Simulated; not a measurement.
# Property card for C

C:
Space group Fd-3m, origin choice 1 (No. 227); a = b = c = 3.554 Å, α = β = γ = 90.00°

```
atom  site  symmetry       x       y       z
----  ----  --------  ------  ------  ------
C       8a      -43m  0.0000  0.0000  0.0000
```
(The calculation used a cell of 2 atoms; values per cell refer to that cell.)

Space group Fd-3m (No. 227), diamond; conventional cell a = b = c = 3.5538 Å, α = β = γ = 90.00°.

Method: PBEsol (plane waves, PAW). Geometry: relaxed at this level of theory. Other levels are named where they apply.

**Cell and energy**

```json
{
  "volume_per_atom": "5.61 Å³",
  "density": "3.56 g/cm³"
}
```

**Electronic structure**

```json
{
 "band_gap": "4.03 eV (indirect)",
 "valence_band_maximum": "at Γ",
 "conduction_band_minimum": "on the Γ–X line, 73 % of the way from Γ (6 equivalent valleys)",
 "smallest_direct_gap_on_the_standard_path": "5.57 eV",
 "electron_effective_mass": "0.29, 0.29, 1.6 mₑ (principal values)",
 "Hole effective mass, band 1 of 3 at the edge": "0.52 along [100], 2.1 along [110], 0.68 along [111] (mₑ)",
 "Hole effective mass, band 2 of 3 at the edge": "0.29 along [100], 0.29 along [110], 0.68 along [111] (mₑ)",
 "Hole effective mass, band 3 of 3 at the edge": "0.29 along [100], 0.20 along [110], 0.17 along [111] (mₑ)",
 "HSE06 gap on the PBEsol cell": "5.31 eV"
}
```

**Mechanics**

```json
{
 "Bulk modulus (Birch–Murnaghan fit)": "450 GPa",
 "Pressure derivative B′": "3.7",
 "Elastic constants (relaxed ions, GPa)": "C11 = 1070, C12 = 140, C44 = 573",
 "mechanical_stability": "stable (all eigenvalues of C positive)",
 "hill_bulk_and_shear_moduli": "450 and 527 GPa",
 "Young's modulus": "1140 GPa",
 "Poisson's ratio": "0.08",
 "debye_temperature_from_the_elastic_constants": "2230 K"
}
```

**Dielectric response**

```json
{
 "Electronic dielectric constant ε∞ (DFPT)": "5.87"
}
```

Measured values beside these (the calculation is for a static lattice, so differences also hold thermal and zero-point effects unless the basis says static lattice):

| quantity | measured | PBEsol | basis and source |
|---|---|---|---|
| gap (eV) | 5.48 | 4.03; HSE06 5.31 | 0 K or low temperature; as given in arXiv:1206.3780 |
| a (Å) | 3.553 | 3.554 | static lattice; 0 K; static lattice: zero-point anharmonic expansion removed; as given in Daniel Mejia-Rodriguez, S. B. Trickey, Physical review. B. (2018), arXiv:1807.09216 |
| B₀ (GPa) | 455 | 450 | static lattice; 0 K; 0 K value with the zero-point phonon effect removed; as given in Daniel Mejia-Rodriguez, S. B. Trickey, Physical review. B. (2018), arXiv:1807.09216 |
| ε∞ | 5.70 | 5.87 | room temperature; 300 K; as given in Jonathan M. Skelton, David S. D. Gunn, Sebastian Metz et al., Journal of Chemical Theory and Computation (2020), arXiv:2005.00277 |
| G_Hill (GPa) | 534 | 527 | temperature not stated; as given in Cormac Toher, Corey Oses, Jose J. Plata et al., Physical Review Materials (2017), arXiv:1611.05714 |
| C11 (GPa) | 1080 | 1070 | 0 K or low temperature; as given in arXiv:2110.11888 |
| C12 (GPa) | 125 | 140 | 0 K or low temperature; as given in arXiv:2110.11888 |
| C44 (GPa) | 579 | 573 | 0 K or low temperature; as given in arXiv:2110.11888 |

Symmetry was held in the PBEsol relaxation.

Potentials: the later of the program's two PAW sets.
